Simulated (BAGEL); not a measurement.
# PBE0/def2-SVP (density fitting with cc-pvqz-jkfit) run of C5H8 (1,1-dimethylallene)

What is the energy change on altering one bond length of C5H8 (1,1-dimethylallene) at PBE0/def2-SVP (density fitting with cc-pvqz-jkfit)? 

Program for the calculation: BAGEL 1.2.2.

1 further run of the same task is left out (it didn't finish).

**Measured values to compare with.**

From NIST CCCBDB, for the gas: dipole moment 0.55 D.

How close the calculation comes is told below.

**1. The molecule**

C5H8: 13 atoms, total charge 0, spin state singlet. As SMILES, `C=C=C(C)C`. The coordinates come from a PBE0-D4/def2-TZVP relaxation.

Bond lengths: C1–C2 1.301 Å, C2–C3 1.304 Å, C3–C4 1.501 Å, C3–C5 1.501 Å, C1–H6 1.086 Å, C1–H7 1.086 Å, C4–H8 1.095 Å, C4–H9 1.089 Å, C4–H10 1.095 Å, C5–H11 1.095 Å, C5–H12 1.095 Å, C5–H13 1.089 Å. Some angles: C1–C2–C3 180.0°, C2–C3–C4 121.6°, C2–C3–C5 121.6°, C4–C3–C5 116.8°, C2–C1–H6 121.4°, C2–C1–H7 121.4°, C3–C4–H8 110.4°, C3–C4–H9 111.7°, C3–C4–H10 110.4°, C3–C5–H11 110.4°.

**2. The energy at PBE0/def2-SVP (density fitting with cc-pvqz-jkfit)**

Contents of input.json:

```json
{ "bagel" : [

{
  "title" : "molecule",
  "basis" : "svp",
  "df_basis" : "cc-pvqz-jkfit",
  "angstrom" : true,
  "geometry" : [
    { "atom" : "C", "xyz" : [      -1.820820,       0.665170,      -1.416290 ] },
    { "atom" : "C", "xyz" : [      -0.833910,       0.304840,      -0.648500 ] },
    { "atom" : "C", "xyz" : [       0.155090,      -0.056520,       0.120770 ] },
    { "atom" : "C", "xyz" : [       0.831080,       0.916070,       1.043000 ] },
    { "atom" : "C", "xyz" : [       0.672960,      -1.465510,       0.126930 ] },
    { "atom" : "H", "xyz" : [      -2.851840,       0.603780,      -1.080100 ] },
    { "atom" : "H", "xyz" : [      -1.649170,       1.040300,      -2.421080 ] },
    { "atom" : "H", "xyz" : [       0.757220,       0.573430,       2.080400 ] },
    { "atom" : "H", "xyz" : [       0.391020,       1.910190,       0.974110 ] },
    { "atom" : "H", "xyz" : [       1.897460,       0.989890,       0.805400 ] },
    { "atom" : "H", "xyz" : [       0.590230,      -1.898640,       1.129240 ] },
    { "atom" : "H", "xyz" : [       1.733980,      -1.483800,      -0.143160 ] },
    { "atom" : "H", "xyz" : [       0.126690,      -2.099200,      -0.570700 ] }
  ]
},

{
  "title" : "ks",
  "xc_func" : "pbe0"
},

{
  "title" : "print",
  "file" : "orbitals.molden",
  "orbitals" : true
}

]}
```

Started as:

```bash
$ BAGEL_NUM_THREADS=1 BAGEL input.json > input.out
```

The program printed:

```text
* using 1 threads per process

  ===============================================================
  ===============================================================

  *** Geometry ***

  { "atom" : "C", "xyz" : [     -3.440851,      1.256989,     -2.676400 ] },
  { "atom" : "C", "xyz" : [     -1.575862,      0.576064,     -1.225487 ] },
  { "atom" : "C", "xyz" : [      0.293078,     -0.106807,      0.228222 ] },
  { "atom" : "C", "xyz" : [      1.570514,      1.731121,      1.970984 ] },
  { "atom" : "C", "xyz" : [      1.271710,     -2.769413,      0.239863 ] },
  { "atom" : "H", "xyz" : [     -5.389197,      1.140979,     -2.041093 ] },
  { "atom" : "H", "xyz" : [     -3.116480,      1.965882,     -4.575178 ] },
  { "atom" : "H", "xyz" : [      1.430938,      1.083626,      3.931386 ] },
  { "atom" : "H", "xyz" : [      0.738921,      3.609736,      1.840801 ] },
  { "atom" : "H", "xyz" : [      3.585680,      1.870621,      1.521985 ] },
  { "atom" : "H", "xyz" : [      1.115373,     -3.587910,      2.133954 ] },
  { "atom" : "H", "xyz" : [      3.276747,     -2.803976,     -0.270533 ] },
  { "atom" : "H", "xyz" : [      0.239409,     -3.966913,     -1.078467 ] },

  Number of auxiliary basis functions:      938

  Since a DF basis is specified, we compute 2- and 3-index integrals:
    o Being stored without compression. Storage requirement is 0.091 GB

  Number of basis functions:      110
  Number of electrons      :       38

    * METHOD: MOLECULE                             1.16

  *** Kohn-Sham DFT ***

    * Removing 25714 points whose weight is below 1.00e-10
    * Grid points: 168064

  === Nuclear Repulsion ===
   157.9181337097

       - DIIS with orbital gradients will be used.

  === KS iteration (pbe0 / svp) ===
      0       -151.81224651          0.12747715           0.75
      1       -162.97840948          0.11794671           0.71
      2       -154.05337735          0.17738188           0.72
      3       -183.35845600          0.09054650           0.72
      4       -188.94208366          0.07375659           0.73
      5       -193.99173531          0.03374021           0.73
      6       -194.44395901          0.02384840           0.73
      7       -194.80519239          0.01143012           0.73
      8       -194.90126812          0.00210044           0.73
      9       -194.90328360          0.00142192           0.73
     10       -194.90469122          0.00010780           0.73
     11       -194.90470102          0.00003071           0.72
     12       -194.90470166          0.00001358           0.72
     13       -194.90470179          0.00000166           0.72
     14       -194.90470179          0.00000111           0.73
     15       -194.90470180          0.00000010           0.72
     16       -194.90470180          0.00000005           0.73
     17       -194.90470180          0.00000001           0.73
    * SCF iteration converged.

    * Permanent dipole moment:
           (   -0.191151,     0.069870,    -0.148555) a.u.

    * METHOD: KS                                  14.50

    * METHOD: PRINT                                0.03

  ===============================================================
```

Wall time 16 s (1 thread of Arm Neoverse V1, shared host); peak memory 0.84 GiB.

**3. The distorted shape at the same level**

Contents of input.json:

```json
{ "bagel" : [

{
  "title" : "molecule",
  "basis" : "svp",
  "df_basis" : "cc-pvqz-jkfit",
  "angstrom" : "true",
  "geometry" : [
    { "atom" : "C", "xyz" : [      -2.673888,       0.606116,      -1.226218 ] },
    { "atom" : "C", "xyz" : [      -1.686978,       0.245786,      -0.458428 ] },
    { "atom" : "C", "xyz" : [      -0.697978,      -0.115574,       0.310842 ] },
    { "atom" : "C", "xyz" : [      -0.021988,       0.857016,       1.233072 ] },
    { "atom" : "C", "xyz" : [      -0.180108,      -1.524564,       0.317002 ] },
    { "atom" : "H", "xyz" : [      -3.704908,       0.544726,      -0.890028 ] },
    { "atom" : "H", "xyz" : [      -2.502238,       0.981246,      -2.231008 ] },
    { "atom" : "H", "xyz" : [      -0.095848,       0.514376,       2.270472 ] },
    { "atom" : "H", "xyz" : [      -0.462048,       1.851136,       1.164182 ] },
    { "atom" : "H", "xyz" : [       1.897460,       0.989890,       0.805400 ] },
    { "atom" : "H", "xyz" : [      -0.262838,      -1.957694,       1.319312 ] },
    { "atom" : "H", "xyz" : [       0.880912,      -1.542854,       0.046912 ] },
    { "atom" : "H", "xyz" : [      -0.726378,      -2.158254,      -0.380628 ] }
  ]
},

{ "title" : "ks", "xc_func" : "pbe0" },

{ "title" : "print", "file" : "orbitals.molden", "orbitals" : "true" }

]}
```

Started as:

```bash
$ BAGEL_NUM_THREADS=1 BAGEL input.json > input.out
```

The program printed:

```text
* using 1 threads per process

  ===============================================================
  ===============================================================

  *** Geometry ***

  { "atom" : "C", "xyz" : [     -5.052916,      1.145393,     -2.317216 ] },
  { "atom" : "C", "xyz" : [     -3.187926,      0.464468,     -0.866303 ] },
  { "atom" : "C", "xyz" : [     -1.318987,     -0.218403,      0.587406 ] },
  { "atom" : "C", "xyz" : [     -0.041551,      1.619526,      2.330168 ] },
  { "atom" : "C", "xyz" : [     -0.340355,     -2.881008,      0.599047 ] },
  { "atom" : "H", "xyz" : [     -7.001261,      1.029383,     -1.681909 ] },
  { "atom" : "H", "xyz" : [     -4.728545,      1.854286,     -4.215994 ] },
  { "atom" : "H", "xyz" : [     -0.181126,      0.972030,      4.290570 ] },
  { "atom" : "H", "xyz" : [     -0.873144,      3.498140,      2.199985 ] },
  { "atom" : "H", "xyz" : [      3.585680,      1.870621,      1.521985 ] },
  { "atom" : "H", "xyz" : [     -0.496692,     -3.699505,      2.493138 ] },
  { "atom" : "H", "xyz" : [      1.664682,     -2.915572,      0.088651 ] },
  { "atom" : "H", "xyz" : [     -1.372655,     -4.078509,     -0.719283 ] },

  Number of auxiliary basis functions:      938

  Since a DF basis is specified, we compute 2- and 3-index integrals:
    o Being stored without compression. Storage requirement is 0.091 GB

  Number of basis functions:      110
  Number of electrons      :       38

    * METHOD: MOLECULE                             1.17

  *** Kohn-Sham DFT ***

    * Removing 24735 points whose weight is below 1.00e-10
    * Grid points: 169043

  === Nuclear Repulsion ===
   155.5621390681

       - DIIS with orbital gradients will be used.

  === KS iteration (pbe0 / svp) ===
      0       -151.23676649          0.12651925           0.77
      1       -162.01682018          0.11466302           0.73
      2       -151.40954017          0.16356604           0.73
      3       -184.28360332          0.09177482           0.73
      4       -187.13275093          0.07852565           0.73
      5       -190.59057135          0.06219816           0.73
      6       -194.10718610          0.02729268           0.73
      7       -194.36837294          0.01823124           0.73
      8       -194.74010757          0.00578224           0.73
      9       -194.77882580          0.00229816           0.73
     10       -194.78265963          0.00058061           0.73
     11       -194.78278635          0.00045337           0.72
     12       -194.78294147          0.00007700           0.73
     13       -194.78294519          0.00003921           0.73
     14       -194.78294665          0.00000909           0.73
     15       -194.78294671          0.00000645           0.73
     16       -194.78294674          0.00000156           0.73
     17       -194.78294675          0.00000061           0.73
     18       -194.78294675          0.00000070           0.73
     19       -194.78294675          0.00000017           0.73
     20       -194.78294675          0.00000004           0.73
     21       -194.78294675          0.00000003           0.73
     22       -194.78294675          0.00000001           0.73
    * SCF iteration converged.

    * Permanent dipole moment:
           (    0.419448,     0.171460,    -0.044045) a.u.

    * METHOD: KS                                  18.25

    * METHOD: PRINT                                0.03

  ===============================================================
```

Wall time 20 s (1 thread of Arm Neoverse V1, shared host); peak memory 0.84 GiB.

**4. Summary of results**

At PBE0/def2-SVP (density fitting with cc-pvqz-jkfit):

```
                                                          quantity          value
                                         first shape: total energy  -194.90470 Eh
                                        first shape: dipole moment         0.64 D
                                          first shape: HOMO energy       -6.82 eV
                                          first shape: LUMO energy        0.82 eV
                                        first shape: HOMO–LUMO gap        7.64 eV
                                     distorted shape: total energy  -194.78295 Eh
                                    distorted shape: dipole moment         1.16 D
                                      distorted shape: HOMO energy       -6.83 eV
                                      distorted shape: LUMO energy       -1.73 eV
                                    distorted shape: HOMO–LUMO gap        5.10 eV
energy change with the C4–H10 bond stretched from 1.095 to 1.971 Å       3.313 eV
```

**Reading.** With the C4–H10 bond stretched from 1.095 to 1.971 Å the energy rises by 3.31 eV (320 kJ/mol). The first shape isn't relaxed at this level, so the change isn't measured from a minimum. A restricted reference can't describe the breaking bond well at this length. Experiment gives 0.55 D for the dipole moment (NIST CCCBDB), so the computed value is 0.09 D (16 %) too high.
